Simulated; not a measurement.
A calculation on spinel CdIn2S4 returned lattice constant a 10.917 Å, bulk modulus 73.6 GPa, cohesive energy 3.34 eV/atom.

For reference: lattice constant a 10.838 Å (measured, temperature not stated, not corrected to a static lattice; as tabulated in Krasnenko and Brik (2014), arXiv:1310.3228); bulk modulus 78 GPa (measured, temperature not stated, no zero-point or thermal correction, high-pressure X-ray diffraction (their note d); as tabulated in Krasnenko and Brik (2014), arXiv:1310.3228).

Q: Which level of theory produced these numbers?
A. PBEsol
B. PBE
C. LDA
D. r²SCAN

A: D, r²SCAN

The others give: PBE 11.016 Å, 63.7 GPa, 3.13 eV/atom; LDA 10.745 Å, 78.7 GPa, 3.95 eV/atom; PBEsol 10.850 Å, 72.5 GPa, 3.52 eV/atom.

Unless a cell is named, each level is at its own relaxed cell (LDA 22.15, PBE 23.87, PBEsol 22.80, r²SCAN 23.24 Å³/atom).

The program's density-functional and Hartree–Fock values are scalar-relativistic unless marked +SOC, with PAW data made under PBE.
